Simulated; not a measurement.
# Si2F (quartet): correlated methods under varied settings at a displaced geometry (v1)

Aim: run Si2F (quartet) at one geometry under a spread of methods and options, and see what each costs and gives.

Method: the settings change from run to run; program: unnamed code, Gaussian basis.

31 further runs of the same task are left out: 10 for a known fault of the program, 10 that didn't finish, 11 set aside as unsound or not needed.

## (1) The system

The geometry is a PBE0/def2-TZVP stationary point (not a proven minimum) with its atoms shifted at random (size 0.040 Å).

3 atoms, charge 0, spin multiplicity 4.

Atoms are counted from 1 here; the program's logs count them from 0.

Bond lengths: F1–Si2 1.604 Å, Si2–Si3 2.354 Å. Angles: F1–Si2–Si3 114.6°.

## (2) HF/cc-pVDZ

Contents of in.yaml:

```yaml
crystal:
  periodic: [false, false, false]
  atoms:
    - {symbol: F, position_ang: [-0.017298, -0.616294, 1.645445]}
    - {symbol: Si, position_ang: [-0.018131, 0.568254, 0.563984]}
    - {symbol: Si, position_ang: [0.029833, -0.151363, -1.677043]}
basis:
  gaussian: {orbitals: cc-pVDZ}
magnetization: {spin_polarized: false, initial_magnetization: 3}
hamiltonian: {xc: hf, pseudopotentials: {relativity: none}}
output: {orbitals: {seedname: orbitals}}
```

On the command line:

```sh
dft run in.yaml --threads 1 --pin off --events-out ev --progress --plain --max-ram 2393MiB
```

What it wrote:

```text
Functional definition: HF
  name "HF"
  cite "Fock, Z. Phys. 61, 126 (1930) doi:10.1007/BF01340294"
  parent pbe
  exchange = exact_x
  correlation = 0
499 factors; integrals over basis functions are off by at most 8.5e-4 eV
mean field evaluation 1: about -18427.3287 eV, gradient 2.4e1 eV
mean field evaluation 2: about -18427.3654 eV, gradient 2.4e1 eV
mean field evaluation 4: about -18428.7786 eV, gradient 1.4e0 eV
mean field evaluation 8: about -18428.8077 eV, gradient 1.3e-1 eV
mean field evaluation 16: about -18422.6219 eV, gradient 1.4e1 eV
mean field evaluation 32: about -18421.7039 eV, gradient 7.1e0 eV
mean field evaluation 64: about -18426.8066 eV, gradient 6.7e0 eV
mean field evaluation 96: about -18427.4715 eV, gradient 7.8e-1 eV
mean field -18428.80819865 eV, -677.2462098056 hartree, gradient 2.2e-5 eV, S^2 3.750000; 2 other end points of the search recorded, 0 dependent functions left out
reference -18428.80819865 eV, -677.2462098056 hartree; 20, 17 occupied and 30, 33 virtual orbitals, 499 factors
Total energy: -18428.80819865 eV, -677.2462098056 hartree
```

Wall time 2.7 s (1 thread of AMD EPYC, shared host).

## (3) MRCISD+Q(5,5)/6-31G

in.yaml, as its differences from that of step 2:

```diff
@@ -7,5 +7,4 @@
 basis:
-  gaussian: {orbitals: cc-pVDZ}
+  gaussian: {orbitals: 6-31G}
 magnetization: {spin_polarized: false, initial_magnetization: 3}
-hamiltonian: {xc: hf, pseudopotentials: {relativity: none}}
-output: {orbitals: {seedname: orbitals}}
+correlation: {method: fic_mrcisd_q, electrons: outside_noble_gas, active_space: {window: {electrons: 5, orbitals: 5}}}
```

Launched as before.

What it wrote (excerpt; [...] marks lines left out):

```text
Functional definition: HF
  name "HF"
  cite "Fock, Z. Phys. 61, 126 (1930) doi:10.1007/BF01340294"
  parent pbe
[...]
355 factors; integrals over basis functions are off by at most 1.3e-4 eV
[...]
mean field -18425.91558296 eV, -677.1399081395 hartree, gradient 1.5e-6 eV, S^2 3.750000; 7 other end points of the search recorded, 0 dependent functions left out
reference -18425.91558296 eV, -677.1399081395 hartree; 20, 17 occupied and 15, 18 virtual orbitals, 355 factors
state -18426.44640770 eV, -677.1594155891 hartree
contracted CI cycle   1: correlation 0.00000000 eV, 0.0000000000 hartree, residual 2.17e1 eV
contracted CI cycle   2: correlation -4.61396740 eV, -0.1695601745 hartree, residual 3.24e0 eV
contracted CI cycle   3: correlation -4.79506166 eV, -0.1762152658 hartree, residual 1.19e0 eV
contracted CI cycle   4: correlation -4.81605251 eV, -0.1769866652 hartree, residual 2.71e-1 eV
contracted CI cycle   5: correlation -4.81781875 eV, -0.1770515736 hartree, residual 9.54e-2 eV
contracted CI cycle   6: correlation -4.81799596 eV, -0.1770580857 hartree, residual 3.26e-2 eV
contracted CI cycle   7: correlation -4.81801737 eV, -0.1770588726 hartree, residual 9.82e-3 eV
contracted CI cycle   8: correlation -4.81801925 eV, -0.1770589418 hartree, residual 3.06e-3 eV
contracted CI cycle   9: correlation -4.81801945 eV, -0.1770589491 hartree, residual 9.15e-4 eV
contracted CI cycle  10: correlation -4.81801947 eV, -0.1770589498 hartree, residual 2.83e-4 eV
state -18426.44640770 eV, -677.1594155891 hartree; corrected -18431.65397353 eV, -677.3507901035 hartree
Total energy: -18431.65397353 eV, -677.3507901035 hartree
```

Wall time 3.9 s (1 thread of AMD EPYC, shared host).

From the report: 12 determinants; active occupations 1.92, 1.04, 1.00, 0.96, 0.08.

## (4) HF/6-31G*

Contents of in.yaml:

```yaml
crystal:
  periodic: [false, false, false]
  atoms:
    - {symbol: F, position_ang: [-0.017298, -0.616294, 1.645445]}
    - {symbol: Si, position_ang: [-0.018131, 0.568254, 0.563984]}
    - {symbol: Si, position_ang: [0.029833, -0.151363, -1.677043]}
basis:
  gaussian: {orbitals: "6-31G*"}
magnetization: {spin_polarized: false, initial_magnetization: 3}
hamiltonian: {xc: hf, pseudopotentials: {relativity: none}}
scf: {lower_state_search: off}
output: {orbitals: {seedname: orbitals}}
```

Launched as before.

What it wrote:

```text
Functional definition: HF
  name "HF"
  cite "Fock, Z. Phys. 61, 126 (1930) doi:10.1007/BF01340294"
  parent pbe
  exchange = exact_x
  correlation = 0
these checks for a lower state are left out or cut short: stability, starts, cluster_reference, orbital_swaps, neighbouring_geometries, increment
457 factors; integrals over basis functions are off by at most 8.2e-4 eV
mean field evaluation 1: about -18426.3518 eV, gradient 2.4e1 eV
mean field evaluation 2: about -18426.3872 eV, gradient 2.4e1 eV
mean field evaluation 4: about -18427.8306 eV, gradient 1.5e0 eV
mean field evaluation 8: about -18427.8567 eV, gradient 1.8e-1 eV
mean field evaluation 16: about -18427.8590 eV, gradient 1.7e-6 eV
mean field -18427.85904436 eV, -677.2113290288 hartree, gradient 1.7e-6 eV, S^2 3.750000; 0 other end points of the search recorded, 0 dependent functions left out
reference -18427.85904436 eV, -677.2113290288 hartree; 20, 17 occupied and 33, 36 virtual orbitals, 457 factors
Total energy: -18427.85904436 eV, -677.2113290288 hartree
Checks for a lower state left out: stability, starts, cluster_reference, orbital_swaps, neighbouring_geometries, increment
```

Run time: 0.93 s. Hardware: 1 thread of AMD EPYC, shared host.

## (5) HF/def2-mTZVP

in.yaml, as its differences from that of step 4:

```diff
@@ -7,5 +7,5 @@
 basis:
-  gaussian: {orbitals: "6-31G*"}
-magnetization: {spin_polarized: false, initial_magnetization: 3}
-hamiltonian: {xc: hf, pseudopotentials: {relativity: none}}
+  gaussian: {orbitals: def2-mTZVP, point_charges: [{charge: 1.00, position_ang: [3.800, -0.197, -0.317]}]}
+magnetization: {spin_polarized: true, initial_magnetization: 3}
+hamiltonian: {xc: hf}
 scf: {lower_state_search: off}
```

The command is unchanged.

What it wrote:

```text
Functional definition: HF
  name "HF"
  cite "Fock, Z. Phys. 61, 126 (1930) doi:10.1007/BF01340294"
  parent pbe
  exchange = exact_x
  correlation = 0
these checks for a lower state are left out or cut short: stability, starts, cluster_reference, orbital_swaps, neighbouring_geometries, increment
510 factors; integrals over basis functions are off by at most 8.1e-4 eV
mean field evaluation 1: about -18428.4354 eV, gradient 1.7e1 eV
mean field evaluation 2: about -18428.4598 eV, gradient 1.8e1 eV
mean field evaluation 4: about -18430.0094 eV, gradient 2.5e0 eV
mean field evaluation 8: about -18430.1300 eV, gradient 4.1e-1 eV
mean field evaluation 16: about -18430.1337 eV, gradient 2.3e-6 eV
mean field -18430.13373084 eV, -677.2949222150 hartree, gradient 2.3e-6 eV, S^2 3.773376; 0 other end points of the search recorded, 0 dependent functions left out
reference -18430.13373084 eV, -677.2949222150 hartree; 20, 17 occupied and 43, 46 virtual orbitals, 510 factors
Total energy: -18430.13373084 eV, -677.2949222150 hartree
Checks for a lower state left out: stability, starts, cluster_reference, orbital_swaps, neighbouring_geometries, increment
```

Wall time 1.1 s (1 thread of AMD EPYC, shared host).

From the report: ⟨S²⟩ of the determinant 3.773 (pure quartet: 3.75).

## (6) CCSDT on ROHF/STO-3G

Contents of in.yaml:

```yaml
crystal:
  periodic: [false, false, false]
  atoms:
    - {symbol: F, position_ang: [-0.017298, -0.616294, 1.645445]}
    - {symbol: Si, position_ang: [-0.018131, 0.568254, 0.563984]}
    - {symbol: Si, position_ang: [0.029833, -0.151363, -1.677043]}
basis:
  gaussian: {orbitals: STO-3G}
magnetization: {spin_polarized: false, initial_magnetization: 3}
correlation: {method: ccsdt, electrons: valence, diis_vectors: 1}
```

Same command.

What it wrote (excerpt; [...] marks lines left out):

```text
Functional definition: HF
  name "HF"
  cite "Fock, Z. Phys. 61, 126 (1930) doi:10.1007/BF01340294"
  parent pbe
[...]
393 factors; integrals over basis functions are off by at most 4.1e-8 eV
[...]
mean field -18206.75266876 eV, -669.0858195966 hartree, gradient 2.8e-6 eV, S^2 3.750000; 13 other end points of the search recorded, 0 dependent functions left out
[...]
determinant -18206.75266876 eV, -669.0858195966 hartree, with singles and doubles -18209.22537219 eV, -669.1766897718 hartree
determinant -18206.74329557 eV, -669.0854751384 hartree, with singles and doubles -18209.22636233 eV, -669.1767261588 hartree
determinant -18206.73338449 eV, -669.0851109128 hartree, with singles and doubles -18209.23828831 eV, -669.1771644302 hartree
determinant -18206.01117264 eV, -669.0585701169 hartree, with singles and doubles -18207.95746228 eV, -669.1300949420 hartree
determinant -18203.69392132 eV, -668.9734127015 hartree, with singles and doubles -18206.67155568 eV, -669.0828387459 hartree
determinant -18206.75266876 eV, -669.0858195966 hartree, with singles and doubles -18209.23462438 eV, -669.1770297835 hartree
determinant -18206.74329557 eV, -669.0854751384 hartree, with singles and doubles -18209.23620650 eV, -669.1770879252 hartree
determinant -18206.73338449 eV, -669.0851109128 hartree, with singles and doubles -18209.24111329 eV, -669.1772682465 hartree
[...]
11 core orbitals not correlated: weight in the atoms' cores, before any rotation towards them, 1.000 or more for the frozen orbitals, at most 0.000 for the correlated occupied ones
reference -18206.73338449 eV, -669.0851109128 hartree; 9, 6 occupied and 3, 6 virtual orbitals, 393 factors
second order -1.87975132 eV of doubles, -0.05176155 eV of singles
cycle   1  -2.09918547 eV  change   -3.8e-1 eV  update   1.0e-1
[...]
cycle  63  -2.74137031 eV  change    1.6e-7 eV  update   9.4e-7
WARN: these amplitudes may be one of several solutions (largest doubles amplitude 0.19, level shift 2.25 eV)
Total energy: -18209.47475480 eV, -669.1858544137 hartree
```

Run time: 11 s. Hardware: 1 thread of AMD EPYC, shared host.

From the report: correlation -2.7414 eV; T1 0.032; largest double amplitude 0.19. The report flags that the cluster equations may have other roots.

## (7) MP2 on UHF/cc-pVDZ

Contents of in.yaml:

```yaml
crystal:
  periodic: [false, false, false]
  atoms:
    - {symbol: F, position_ang: [-0.017298, -0.616294, 1.645445]}
    - {symbol: Si, position_ang: [-0.018131, 0.568254, 0.563984]}
    - {symbol: Si, position_ang: [0.029833, -0.151363, -1.677043]}
basis:
  gaussian: {orbitals: cc-pVDZ}
magnetization: {spin_polarized: true, initial_magnetization: 3}
correlation: {method: mp2, electrons: valence}
scf: {lower_state_search: off}
```

Launched as before.

What it wrote (excerpt; [...] marks lines left out):

```text
Functional definition: HF
  name "HF"
  cite "Fock, Z. Phys. 61, 126 (1930) doi:10.1007/BF01340294"
  parent pbe
[...]
499 factors; integrals over basis functions are off by at most 8.5e-4 eV
[...]
mean field -18428.93486392 eV, -677.2508646684 hartree, gradient 3.0e-6 eV, S^2 3.770813; 0 other end points of the search recorded, 0 dependent functions left out
11 core orbitals not correlated: weight in the atoms' cores, before any rotation towards them, 1.000 or more for the frozen orbitals, at most 0.000 for the correlated occupied ones
reference -18428.93486392 eV, -677.2508646684 hartree; 9, 6 occupied and 30, 33 virtual orbitals, 499 factors
second order -8.64087833 eV of doubles, -0.00000000 eV of singles
Total energy: -18437.57574225 eV, -677.5684110901 hartree
Checks for a lower state left out: stability, starts, cluster_reference, orbital_swaps, neighbouring_geometries, increment
```

It took 1.1 s on 1 thread of AMD EPYC, shared host.

From the report: ⟨S²⟩ of the determinant 3.771 (pure quartet: 3.75).

## (8) CCSD on ROHF/cc-pVDZ

Contents of in.yaml:

```yaml
crystal:
  periodic: [false, false, false]
  atoms:
    - {symbol: F, position_ang: [-0.017298, -0.616294, 1.645445]}
    - {symbol: Si, position_ang: [-0.018131, 0.568254, 0.563984]}
    - {symbol: Si, position_ang: [0.029833, -0.151363, -1.677043]}
basis:
  gaussian: {orbitals: cc-pVDZ}
magnetization: {spin_polarized: false, initial_magnetization: 3}
correlation: {method: ccsd, electrons: outside_noble_gas}
accuracy: high
scf: {omitted_lower_state_checks: [cluster_reference]}
```

The command is unchanged.

What it wrote (excerpt; [...] marks lines left out):

```text
Functional definition: HF
  name "HF"
  cite "Fock, Z. Phys. 61, 126 (1930) doi:10.1007/BF01340294"
  parent pbe
[...]
1005 factors; integrals over basis functions are off by at most 3.0e-9 eV
[...]
mean field -18428.80835101 eV, -677.2462154047 hartree, gradient 2.3e-8 eV, S^2 3.750000; 4 other end points of the search recorded, 0 dependent functions left out
11 core orbitals not correlated: weight in the atoms' cores, before any rotation towards them, 1.000 or more for the frozen orbitals, at most 0.000 for the correlated occupied ones
reference -18428.80835101 eV, -677.2462154047 hartree; 9, 6 occupied and 30, 33 virtual orbitals, 1005 factors
second order -8.75877707 eV of doubles, -0.06699877 eV of singles
cycle   1  -9.16946457 eV  change   -3.4e-1 eV  update   1.0e-1
[...]
cycle  27  -9.55340845 eV  change  -9.0e-10 eV  update   1.4e-9
Total energy: -18438.36175947 eV, -677.5972966899 hartree
Checks for a lower state left out: cluster_reference
```

Wall time 7.5 s (1 thread of AMD EPYC, shared host).

From the report: correlation -9.5534 eV; T1 0.022; largest double amplitude 0.10.

## (9) CASCI(3,6)/STO-3G

Contents of in.yaml:

```yaml
crystal:
  periodic: [false, false, false]
  atoms:
    - {symbol: F, position_ang: [-0.017298, -0.616294, 1.645445]}
    - {symbol: Si, position_ang: [-0.018131, 0.568254, 0.563984]}
    - {symbol: Si, position_ang: [0.029833, -0.151363, -1.677043]}
basis:
  gaussian: {orbitals: STO-3G}
magnetization: {spin_polarized: false, initial_magnetization: 3}
correlation: {active_space: {window: {electrons: 3, orbitals: 6}, fixed_orbitals: true}}
```

The command is unchanged.

What it wrote:

```text
Functional definition: HF
  name "HF"
  cite "Fock, Z. Phys. 61, 126 (1930) doi:10.1007/BF01340294"
  parent pbe
  exchange = exact_x
  correlation = 0
259 factors; integrals over basis functions are off by at most 1.6e-5 eV
mean field evaluation 1: about -18205.3338 eV, gradient 1.5e1 eV
mean field evaluation 2: about -18205.3729 eV, gradient 1.5e1 eV
mean field evaluation 4: about -18206.7168 eV, gradient 1.3e0 eV
mean field evaluation 8: about -18206.7380 eV, gradient 1.0e-1 eV
mean field evaluation 16: about -18206.7526 eV, gradient 1.8e-2 eV
mean field evaluation 32: about -18205.8347 eV, gradient 3.1e0 eV
mean field evaluation 64: about -18206.7499 eV, gradient 1.2e-1 eV
mean field -18206.75258142 eV, -669.0858163869 hartree, gradient 2.8e-6 eV, S^2 3.750000; 9 other end points of the search recorded, 0 dependent functions left out
reference -18206.75258142 eV, -669.0858163869 hartree; 20, 17 occupied and 3, 6 virtual orbitals, 259 factors
state -18207.09632740 eV, -669.0984488189 hartree
Total energy: -18207.09632740 eV, -669.0984488189 hartree
```

Run time: 2.3 s. Hardware: 1 thread of AMD EPYC, shared host.

From the report: 12 determinants; active occupations 1.00, 0.97, 0.97, 0.03, 0.03, 0.00.

## (10) CASCI(3,8)/6-31G

in.yaml, as its differences from that of step 9:

```diff
@@ -7,4 +7,5 @@
 basis:
-  gaussian: {orbitals: STO-3G}
+  gaussian: {orbitals: 6-31G}
 magnetization: {spin_polarized: false, initial_magnetization: 3}
-correlation: {active_space: {window: {electrons: 3, orbitals: 6}, fixed_orbitals: true}}
+correlation: {active_space: {window: {electrons: 3, orbitals: 8}, fixed_orbitals: true}}
+output: {forces: true}
```

Launched as before.

What it wrote (excerpt; [...] marks lines left out):

```text
Functional definition: HF
  name "HF"
  cite "Fock, Z. Phys. 61, 126 (1930) doi:10.1007/BF01340294"
  parent pbe
[...]
355 factors; integrals over basis functions are off by at most 1.3e-4 eV
[...]
mean field -18425.91558296 eV, -677.1399081395 hartree, gradient 1.5e-6 eV, S^2 3.750000; 7 other end points of the search recorded, 0 dependent functions left out
reference -18425.91558296 eV, -677.1399081395 hartree; 20, 17 occupied and 15, 18 virtual orbitals, 355 factors
state -18426.04837349 eV, -677.1447881016 hartree
[...]
Total energy: -18426.04837349 eV, -677.1447881016 hartree
Atom 0 at    -0.017298    -0.616294     1.645445 Å, force     0.005285    -2.415576     1.986359 eV/Å
Atom 1 at    -0.018131     0.568254     0.563984 Å, force    -0.031844     2.902619    -0.830100 eV/Å
Atom 2 at     0.029833    -0.151363    -1.677043 Å, force     0.026559    -0.487043    -1.156259 eV/Å
Dipole moment:    -0.003622     0.353876    -0.117112 e Å
```

Run time: 3.1 s. Hardware: 1 thread of AMD EPYC, shared host.

From the report: 30 determinants; active occupations 1.00, 0.99, 0.99, 0.01, 0.01, 0.00, 0.00, 0.00.

## (11) The runs in one table

Where basis and cores are those of an earlier UCCSDT(Q)/cc-pVDZ run (-18438.7307 eV), and the state is the same kind, the miss against it is given. † marks a result that the program doubts.

```
                                level         correlated  functions  energy (eV)  from UCCSDT(Q) (meV)    time
                           HF/cc-pVDZ                            50  -18428.8082                         2.7 s
                  MRCISD+Q(5,5)/6-31G  outside noble gas         35  -18431.6540                         3.9 s
                            HF/6-31G*                            53  -18427.8590                        0.93 s
HF/def2-mTZVP (beside a point charge)                            63  -18430.1337                         1.1 s
               CCSDT on ROHF/STO-3G †            valence         23  -18209.4748                          11 s
                   MP2 on UHF/cc-pVDZ            valence         50  -18437.5757                1155.0   1.1 s
                 CCSD on ROHF/cc-pVDZ  outside noble gas         50  -18438.3618                 368.9   7.5 s
                    CASCI(3,6)/STO-3G                            23  -18207.0963                         2.3 s
                     CASCI(3,8)/6-31G                            35  -18426.0484                         3.1 s
```

## (12) Results

| quantity | value |
| --- | --- |
| runs | 9 |
| quickest | HF/6-31G*, 0.93 s |
| slowest | CCSDT on ROHF/STO-3G †, 11 s |

Total energies in different bases, with other cores or another treatment of relativity can't be set against each other. CCSDT on ROHF/STO-3G † took 11 times as long as HF/6-31G*; the jobs differ in more than the method. Among the correlated runs with a miss given, it spans +369 to +1155 meV.
